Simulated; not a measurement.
# BH3Cl (doublet): from Hartree-Fock to the top rungs at distance B1–H4 along a hydrogen transfer = 1.510 Å, cc-pVDZ, part 2 of 2

Gaussian basis; cc-pVDZ, core rule «outside noble gas», up to 6 orbitals frozen.

## Step 8: CCSDT(Q) on UHF

Input file in.yaml:

```yaml
crystal:
  periodic: [false, false, false]
  atoms:
    - {symbol: B, position_ang: [-2.367234, 0.000000, 0.000000]}
    - {symbol: H, position_ang: [-2.963967, 1.033571, 0.000000]}
    - {symbol: H, position_ang: [-2.963967, -1.033571, 0.000000]}
    - {symbol: H, position_ang: [-0.857234, 0.000000, 0.000000]}
    - {symbol: Cl, position_ang: [0.914766, 0.000000, 0.000000]}
basis:
  gaussian: {orbitals: cc-pVDZ}
magnetization: {spin_polarized: true, initial_magnetization: 1}
correlation: {method: ccsdt_q, electrons: outside_noble_gas}
```

Command:

```bash
$ dft run in.yaml --threads 1 --pin off --events-out ev --progress --plain --max-ram 2393MiB
```

What it wrote, shortened:

```text
Functional definition: HF
  name "HF"
  cite "Fock, Z. Phys. 61, 126 (1930) doi:10.1007/BF01340294"
  parent pbe
[...]
871 factors; integrals over basis functions are off by at most 2.4e-7 eV
[...]
mean field -13220.06382859 eV, -485.8283848196 hartree, gradient 2.5e-6 eV, S^2 0.791716; 16 other end points of the search recorded, 0 dependent functions left out
determinant -13220.06382859 eV, -485.8283848196 hartree, with singles and doubles -13227.01662848 eV, -486.0838955026 hartree
determinant -13218.90384834 eV, -485.7857563315 hartree, with singles and doubles -13225.79832630 eV, -486.0391237234 hartree
determinant -13218.89149982 eV, -485.7853025318 hartree, with singles and doubles -13225.78678227 eV, -486.0386994882 hartree
determinant -13215.69768870 eV, -485.6679321382 hartree, with singles and doubles -13222.26581113 eV, -485.9093061852 hartree
6 core orbitals not correlated: weight in the atoms' cores, before any rotation towards them, 1.000 or more for the frozen orbitals, at most 0.000 for the correlated occupied ones
reference -13220.06382859 eV, -485.8283848196 hartree; 7, 6 occupied and 34, 35 virtual orbitals, 871 factors
second order -5.85618083 eV of doubles, -0.00000000 eV of singles
cycle   1  -6.65331917 eV  change   -8.0e-1 eV  update   6.8e-2
[...]
cycle  19  -7.09687675 eV  change   -2.0e-7 eV  update   5.5e-7
perturbative correction -0.00903157 eV, -0.0003319039 hartree
Total energy: -13227.16973690 eV, -486.0895221335 hartree
```

Wall time 41 s (1 thread of Arm Neoverse V2, shared host); peak memory 0.54 GiB.

From the report: ⟨S²⟩ of the determinant 0.792 (pure doublet: 0.75); correlation -7.1059 eV; T1 0.015; largest double amplitude 0.06.

## Step 9: CASSCF and MRCISD+Q, 3 electrons in 3 orbitals

Changes to in.yaml since step 8:

```diff
@@ -10,3 +10,3 @@
   gaussian: {orbitals: cc-pVDZ}
-magnetization: {spin_polarized: true, initial_magnetization: 1}
-correlation: {method: ccsdt_q, electrons: outside_noble_gas}
+magnetization: {spin_polarized: false, initial_magnetization: 1}
+correlation: {method: fic_mrcisd_q, electrons: outside_noble_gas, active_space: {window: {electrons: 3, orbitals: 3}}}
```

Launched as before.

What it wrote, shortened:

```text
Functional definition: HF
  name "HF"
  cite "Fock, Z. Phys. 61, 126 (1930) doi:10.1007/BF01340294"
  parent pbe
[...]
456 factors; integrals over basis functions are off by at most 1.7e-3 eV
[...]
mean field -13219.80655424 eV, -485.8189301618 hartree, gradient 3.0e-6 eV, S^2 0.750000; 12 other end points of the search recorded, 0 dependent functions left out
reference -13219.80655424 eV, -485.8189301618 hartree; 13, 12 occupied and 34, 35 virtual orbitals, 456 factors
state -13220.45761575 eV, -485.8428562307 hartree
contracted CI cycle   1: correlation 0.00000000 eV, 0.0000000000 hartree, residual 2.08e1 eV
contracted CI cycle   2: correlation -5.96962027 eV, -0.2193794985 hartree, residual 2.70e0 eV
contracted CI cycle   3: correlation -6.08738949 eV, -0.2237074376 hartree, residual 5.64e-1 eV
contracted CI cycle   4: correlation -6.09252004 eV, -0.2238959820 hartree, residual 1.32e-1 eV
contracted CI cycle   5: correlation -6.09283780 eV, -0.2239076592 hartree, residual 4.04e-2 eV
contracted CI cycle   6: correlation -6.09287009 eV, -0.2239088458 hartree, residual 1.34e-2 eV
contracted CI cycle   7: correlation -6.09287372 eV, -0.2239089792 hartree, residual 4.30e-3 eV
contracted CI cycle   8: correlation -6.09287407 eV, -0.2239089921 hartree, residual 1.32e-3 eV
state -13220.45761575 eV, -485.8428562307 hartree; corrected -13227.12863479 eV, -486.0880116589 hartree
Total energy: -13227.12863479 eV, -486.0880116589 hartree
```

Wall time 2.4 s (1 thread of Arm Neoverse V2, shared host).

From the report: 9 determinants; active occupations 1.96, 1.00, 0.04.

## Step 10: CASSCF and NEVPT2, 3 electrons in 3 orbitals

Changes to in.yaml since step 9:

```diff
@@ -11,2 +11,2 @@
 magnetization: {spin_polarized: false, initial_magnetization: 1}
-correlation: {method: fic_mrcisd_q, electrons: outside_noble_gas, active_space: {window: {electrons: 3, orbitals: 3}}}
+correlation: {method: sc_nevpt2, electrons: outside_noble_gas, active_space: {window: {electrons: 3, orbitals: 3}}}
```

Launched as before.

What it wrote, shortened:

```text
Functional definition: HF
  name "HF"
  cite "Fock, Z. Phys. 61, 126 (1930) doi:10.1007/BF01340294"
  parent pbe
[...]
456 factors; integrals over basis functions are off by at most 1.7e-3 eV
[...]
mean field -13219.80655424 eV, -485.8189301618 hartree, gradient 3.0e-6 eV, S^2 0.750000; 12 other end points of the search recorded, 0 dependent functions left out
reference -13219.80655424 eV, -485.8189301618 hartree; 13, 12 occupied and 34, 35 virtual orbitals, 456 factors
state -13220.45761575 eV, -485.8428562307 hartree
state -13220.45761575 eV, -485.8428562307 hartree; corrected -13226.04230391 eV, -486.0480897353 hartree
Total energy: -13226.04230391 eV, -486.0480897353 hartree
```

It took 2.2 s on 1 thread of Arm Neoverse V2, shared host.

From the report: 9 determinants; active occupations 1.96, 1.00, 0.04.

## Step 11: CASSCF and NEVPT2, 13 electrons in 11 orbitals

Changes to in.yaml since step 10:

```diff
@@ -11,2 +11,2 @@
 magnetization: {spin_polarized: false, initial_magnetization: 1}
-correlation: {method: sc_nevpt2, electrons: outside_noble_gas, active_space: {window: {electrons: 3, orbitals: 3}}}
+correlation: {method: sc_nevpt2, electrons: outside_noble_gas, active_space: {window: {electrons: 13, orbitals: 11}, shells: [{species: B, l: s, shell: 2}, {species: B, l: p, shell: 2}, {species: Cl, l: s, shell: 3}, {species: Cl, l: p, shell: 3}, {species: H, l: s, shell: 1}]}}
```

Launched as before.

What it wrote, shortened:

```text
Functional definition: HF
  name "HF"
  cite "Fock, Z. Phys. 61, 126 (1930) doi:10.1007/BF01340294"
  parent pbe
[...]
871 factors; integrals over basis functions are off by at most 2.4e-7 eV
[...]
mean field -13219.80657297 eV, -485.8189308500 hartree, gradient 2.2e-6 eV, S^2 0.750000; 12 other end points of the search recorded, 0 dependent functions left out
reference -13219.80657297 eV, -485.8189308500 hartree; 13, 12 occupied and 34, 35 virtual orbitals, 871 factors
state -13221.50072869 eV, -485.8811899242 hartree
state -13221.50072869 eV, -485.8811899242 hartree; corrected -13225.80736973 eV, -486.0394560635 hartree
Total energy: -13225.80736973 eV, -486.0394560635 hartree
Checks for a lower state left out: starts, orbital_swaps
```

It took 14 s on 1 thread of Arm Neoverse V2, shared host.

From the report: 38,280 determinants; active occupations 2.00, 2.00, 2.00, 1.98, 1.98, 1.96, 1.00, 0.04, 0.02, 0.02, 0.01.

## Step 12: Natural occupations

Natural occupations of the CASSCF valence state about the gap (report; correlated orbitals 3 to 11): 1.999, 1.978, 1.977, 1.960, 1.001, 0.041, 0.018, 0.017, 0.009. The count of effectively unpaired electrons, Σ n²(2 − n)², is 1.02; a single determinant of this spin has 1.

## Step 13: All levels against the top one

The yardstick is UCCSDT(Q), where the cluster series has nearly closed. Rows without a time come out of other runs: HF, MP2 and CCSD of CCSD(T), CCSDT of CCSDT(Q), CASSCF and MRCISD of the multireference runs. The times of RCCSD(T), UCCSD(T) include forces.

Differences are taken before rounding.

```
        method  energy from the lowest RHF (meV)  from UCCSDT(Q) (meV)   time
           RHF                               0.0               +7363.2       
           UHF                            -257.3               +7105.9       
          RMP2                           -6152.8               +1210.3       
          UMP2                           -6113.4               +1249.8       
          CISD                           -6610.3                +752.9  3.3 s
         RCCSD                           -7204.4                +158.8       
         UCCSD                           -7210.3                +152.9       
      RCCSD(T)                           -7331.3                 +31.9  6.5 s
      UCCSD(T)                           -7330.6                 +32.6    7 s
       BCCD(T)                           -7330.8                 +32.4  3.9 s
        RCCSDT                           -7353.6                  +9.5       
        UCCSDT                           -7354.2                  +9.0       
     RCCSDT(Q)                           -7363.0                  +0.2   47 s
     UCCSDT(Q)                           -7363.2                     0   41 s
   CASSCF pair                            -651.1               +6712.1       
   NEVPT2 pair                           -6235.7               +1127.4  2.2 s
   MRCISD pair                           -6743.9                +619.2       
 MRCISD+Q pair                           -7322.1                 +41.1  2.4 s
CASSCF valence                           -1694.2               +5669.0       
NEVPT2 valence                           -6000.8               +1362.4   14 s
```

Among the levels timed on like hardware and quicker than the yardstick, those that no quicker one beats, quickest first: NEVPT2 pair (2.2 s, +1127.4 meV); MRCISD+Q pair (2.4 s, +41.1 meV); BCCD(T) (3.9 s, +32.4 meV); RCCSD(T) (6.5 s, +31.9 meV).

## Step 14: Summary of results

The summary covers parts 1 to 2.

| quantity | value |
| --- | --- |
| UCCSDT(Q) below the RHF energy | -7.3632 eV |
| RMP2 from UCCSDT(Q) | +1210.3 meV |
| UMP2 from UCCSDT(Q) | +1249.8 meV |
| RCCSD from UCCSDT(Q) | +158.8 meV |
| RCCSD(T) from UCCSDT(Q) | +31.9 meV |
| UCCSD(T) from UCCSDT(Q) | +32.6 meV |
| RCCSDT(Q) from UCCSDT(Q) | +0.2 meV |
| NEVPT2 pair from UCCSDT(Q) | +1127.4 meV |
| MRCISD+Q pair from UCCSDT(Q) | +41.1 meV |
| NEVPT2 valence from UCCSDT(Q) | +1362.4 meV |
| levels within 1 kcal/mol (43 meV) | RCCSD(T), UCCSD(T), BCCD(T), RCCSDT, UCCSDT, RCCSDT(Q), MRCISD+Q pair |
| T1 diagnostic | 0.023 |
| effectively unpaired electrons | 1.02 |

In words: RCCSD(T) lands +31.9 meV from the yardstick (0.4 % of the correlation energy). One determinant dominates. Of the multireference levels listed MRCISD+Q pair comes nearest in total energy (+41.1 meV), which doesn't show that its space is the better one. These misses are within one basis, not against nature; the frozen cores of restricted and unrestricted runs differ, which can shift their rows.

RCCSD(T) reaches 31.9 meV from the reference in 6.5 s, where UCCSDT(Q) took 41 s; the quickest level in the cost chart, NEVPT2 pair, takes 2.2 s and misses by 1127.4 meV.
